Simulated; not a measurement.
Input file for the program:

Input:
```yaml
crystal:
  lattice:
    - [0.0, 3.1069001359, 3.1069001359]
    - [3.1069001359, 0.0, 3.1069001359]
    - [3.1069001359, 3.1069001359, 0.0]
  atoms:
    - { symbol: Ga, position: [0.0, 0.0, 0.0] }
    - { symbol: Sb, position: [0.25, 0.25, 0.25] }
kpoints:
  mp_grid: { grid: [11, 11, 11] }
  band_path:
    path:
      - [[0.0, 0.0, 0.0], [0.5, 0.0, 0.5], [0.625, 0.25, 0.625]]  # Γ-X-U
      - [[0.375, 0.375, 0.75], [0.0, 0.0, 0.0], [0.5, 0.5, 0.5], [0.5, 0.25, 0.75], [0.5, 0.0, 0.5]]  # K-Γ-L-W-X
    npoints: 18
basis: { xc_grid: 2 }
hamiltonian:
  xc: pbe
  pseudopotentials: { kind: paw }
scf:
  n_extra_bands: 8
  convergence: { dr2_threshold: 0.0000000001 }
  occupations: { method: gaussian, width: 0.05 }
checkpoint: { write: metal.run }
output:
  forces: true
  stress: true
  eigenvalues: true
  cutoff_correction: 700 eV
  dos:
    e_range: [-15.0, 12.0]
    de: 0.05
    nscf_kmesh: { grid: [17, 17, 17] }
    projected: { site_lists: { cell: [Ga, Sb] } }
```

Output (shortened):

```
Pseudopotential: Ga, paw, valence charge 13
Pseudopotential: Sb, paw, valence charge 15
Functional definition: PBE
Crystal: 2 atoms, lattice volume = 59.981 Å³
Basis set: ecut = 420 eV, 1211 PW (Γ), exchange–correlation on 60×60×60 points (8 copies of the dense FFT grid, shifted against one another)
Bands: 22, of which v1, the nominal top of the filled ones, is band 14 counted from 1 (13 counted from 0)
Symmetry: 24 space group operations
Space group: F-43m (ITA 216), of the structure as read, at distance tolerance 3.9e-5 Å
k-points: 56 of 1331 (time reversal used)
SCF iter   1: F=—  HF=-10267.840914 eV  |F-HF|=—  |Δ(HF+E_count)|=         —  Δρ=1.43e-3  dr2=2.13e-3  ethr=1.77e-3  ⟨swp⟩=6.1  Hψ=6391  notcnv=0
preconditioner: auto → none
SCF iter   2: F=—  HF=-10267.839545 eV  |F-HF|=—  |Δ(HF+E_count)|=   1.37e-3  Δρ=7.32e-4  dr2=3.44e-4  ethr=7.61e-6  ⟨swp⟩=2.1  Hψ=2247  notcnv=0  defer=30
SCF iter   3: F=—  HF=-10267.839499 eV  |F-HF|=—  |Δ(HF+E_count)|=   4.61e-5  Δρ=2.74e-4  dr2=5.02e-5  ethr=1.23e-6  ⟨swp⟩=2.0  Hψ=1560  notcnv=0  defer=30
SCF iter   4: F=—  HF=-10267.839524 eV  |F-HF|=—  |Δ(HF+E_count)|=   2.51e-5  Δρ=9.34e-5  dr2=3.73e-6  ethr=1.79e-7  ⟨swp⟩=2.0  Hψ=1560  notcnv=0  defer=30
SCF iter   5: F=—  HF=-10267.839536 eV  |F-HF|=—  |Δ(HF+E_count)|=   1.19e-5  Δρ=4.91e-5  dr2=8.87e-7  ethr=1.33e-8  ⟨swp⟩=2.0  Hψ=1840  notcnv=0  defer=30
SCF iter   6: F=—  HF=-10267.839533 eV  |F-HF|=—  |Δ(HF+E_count)|=   2.66e-6  Δρ=1.55e-5  dr2=6.44e-8  ethr=3.17e-9  ⟨swp⟩=2.0  Hψ=1840  notcnv=0  defer=30
SCF iter   7: F=—  HF=-10267.839533 eV  |F-HF|=—  |Δ(HF+E_count)|=   5.37e-8  Δρ=1.21e-6  dr2=4.82e-10  ethr=2.30e-10  ⟨swp⟩=2.0  Hψ=1560  notcnv=0  defer=30
SCF iter   8: F=-10267.839533 eV  HF=-10267.839533 eV  |F-HF|=7.28e-12  |Δ(HF+E_count)|=  5.17e-10  Δρ=2.38e-7  dr2=1.72e-11  ethr=1.00e-12  ⟨swp⟩=9.4  Hψ=6463  notcnv=0
SCF 1 converged in 8 iterations: F = -10267.839533 eV  dr2 = 1.72e-11
NSCF: frozen V_eff on 110 k-points
NSCF: frozen V_eff on 165 k-points
SCF converged after 8 iterations
Free energy (F): -10267.839533 eV
Harris-Foulkes:  -10267.839533 eV  (|F-HF|=7.28e-12)
Internal energy: -10267.839475 eV  (E = F + TS)
E sigma→0 (E₀):  -10267.839504 eV
Entropy (-TS):   -0.000058 eV (-0.029 meV/atom)
Estimated correction to a cutoff of 700 eV: -0.003072 eV
Fermi energy:    7.131150 eV
--- Per-component energies (eV) ---
  E_band       = -274.886093
  E_kinetic    = 321.986530
  E_local      = -3975.779907  (includes V_loc(G=0)·N_el)
  E_nonlocal   = 786.979393
  E_hartree    = 1825.971734
  E_xc         = -206.851918
  E_vxc        = -153.311846  (∫ρ·V_xc dr)
  E_paw        = -6564.675647  (= ΣΔE_a)
  E_vpaw       = -906.703638  (= ΣTr[D̂ρ^β])
  E_aug_tail   = -0.000122  (compensation charges beyond the density's cutoff)
  E_ewald      = -2455.469539
  E_smearing   = -0.000058  (= −TS)
  E_closure    = 0.000000  (closes the sum)
  Σ components = -10267.839533   (vs F -10267.839533, Δ=0.00e0)
  [band-id]    e_kinetic+e_local+e_nonlocal+2·e_hartree+e_vxc+e_vpaw+e_augmentation_tail = -274.886122   (vs E_band -274.886093, Δ=-2.95e-5)
--- Forces (eV/Å), atoms counted from 1 ---
  atom   1  Ga     0.00000000     0.00000000     0.00000000
  atom   2  Sb     0.00000000     0.00000000     0.00000000
  max |Σ_I F_I| component: 6.48e-17 eV/Å
--- Stress (GPa, compression-positive) ---
        0.000042       0.000000       0.000000
        0.000000       0.000042       0.000000
        0.000000       0.000000       0.000042
  P = ⅓ Tr σ = 0.0000 GPa (0.000 kbar)
--- Band table (eV; the first three rows and the last of 56) ---
  k-point 0: bands = ["-21.5784", "-21.5784", "-21.5784", "-21.5626", "-21.5626", "-7.8001", "-7.8001", "-7.8001", "-7.7575", "-7.7575", "-4.0472", "6.8255", "7.1159", "7.1159", "7.1159", "9.9143", "9.9143", "9.9143", "12.8830", "15.7629", "15.7629", "16.5787"]
  k-point 1: bands = ["-21.5784", "-21.5782", "-21.5782", "-21.5626", "-21.5626", "-7.8020", "-7.7992", "-7.7992", "-7.7576", "-7.7576", "-3.9669", "5.6020", "6.9834", "6.9834", "7.8723", "10.0997", "10.0997", "10.1815", "13.3416", "15.1844", "15.1844", "16.2351"]
  k-point 2: bands = ["-21.5782", "-21.5777", "-21.5777", "-21.5624", "-21.5624", "-7.8070", "-7.7970", "-7.7970", "-7.7579", "-7.7579", "-3.7325", "4.1772", "6.6924", "6.6924", "7.9697", "10.4913", "10.4913", "11.1429", "14.1966", "14.7244", "14.7244", "15.9993"]
  k-point 55: bands = ["-21.5780", "-21.5763", "-21.5737", "-21.5629", "-21.5610", "-7.8332", "-7.7847", "-7.7806", "-7.7624", "-7.7578", "-1.7871", "0.6789", "3.8614", "4.4248", "10.1478", "11.3273", "11.8836", "12.1578", "16.0404", "17.0879", "18.2038", "19.0731"]
```

Cost: roughly 21 core-seconds on shared cores.

Symmetry was held in the PBE relaxation. The measured gap is 0.84 eV (E0, Γ; static lattice; as given in arXiv:2302.06325), which this level misses. Spin–orbit coupling is left out wherever it is not named.

Potentials: the later of the program's two PAW sets.

The program is a plane-wave DFT code.
